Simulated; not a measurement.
## Antifluorite Mg2Sn

Computed with r²SCAN (plane waves, PAW).

Numerical settings: plane-wave cutoff 500 eV, 14×14×14 k mesh, Fermi–Dirac smearing 0.1 eV, scalar-relativistic PAW data made under PBE.

Cell (relaxed at this level):

```cif
data_Mg8Sn4
_chemical_formula_sum 'Mg8 Sn4'
_space_group_name_H-M_alt 'Fm-3m'
_space_group_IT_number 225
_space_group_name_Hall '-F 4 2 3'
_cell_length_a 6.76000
_cell_length_b 6.76000
_cell_length_c 6.76000
_cell_angle_alpha 90.000
_cell_angle_beta 90.000
_cell_angle_gamma 90.000
loop_
_atom_site_label
_atom_site_type_symbol
_atom_site_symmetry_multiplicity
_atom_site_Wyckoff_symbol
_atom_site_fract_x
_atom_site_fract_y
_atom_site_fract_z
_atom_site_occupancy
Mg1 Mg 8 c 0.25000 0.25000 0.25000 1
Sn1 Sn 4 a 0.00000 0.00000 0.00000 1
```
(The calculation used a cell of 3 atoms; values per cell refer to that cell.)

```
Property                                              Result
--------  --------------------------------------------------
band gap  0.20 eV (under three smearing widths, so not firm)
```

Measured, for comparison: band gap 0.36 eV (temperature not stated, not corrected to a static lattice, indirect, Γ–X; as tabulated in Ryu et al. (2019), arXiv:1905.06140).

Spin–orbit coupling is not included.

Static lattice: no zero-point or thermal effects.

The program is a first-principles code.
